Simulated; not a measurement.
MgSe (rock salt, Fm-3m), r²SCAN (plane waves, PAW), all energies at zero smearing, with the estimated change up to a 700 eV cutoff added, with one set of potentials and settings (totals compare only within such a set). Cell of 2 atoms (1 Se, 1 Mg): -7407.458 eV.

| element | reference phase | E (eV/atom) |
|---|---|---|
| Se | P3_121, 3 atoms in the cell | -5478.1269 |
| Mg | P6_3/mmc, 2 atoms in the cell | -1926.4086 |

Formation energy per atom, worked out: (-7407.458 − 1×(-5478.1269) − 1×(-1926.4086))/2 = -1.461 eV/atom (-141 kJ per mol of atoms), at 0 K, without zero-point energy or fitted corrections.

Measured, for comparison: ΔH_f (eV/atom) -1.52 [room temperature; 298 K; as given in Yubo Zhang, Daniil A. Kitchaev, Julia Yang et al., npj Computational Materials (2018), doi:10.1038/s41524-018-0065-z] against -1.46. The calculation is for a static lattice.

The r²SCAN relaxation kept the symmetry of its start. The references are the lowest solids computed at this level, not always the standard phases.

Potentials: the later of the program's two PAW sets.
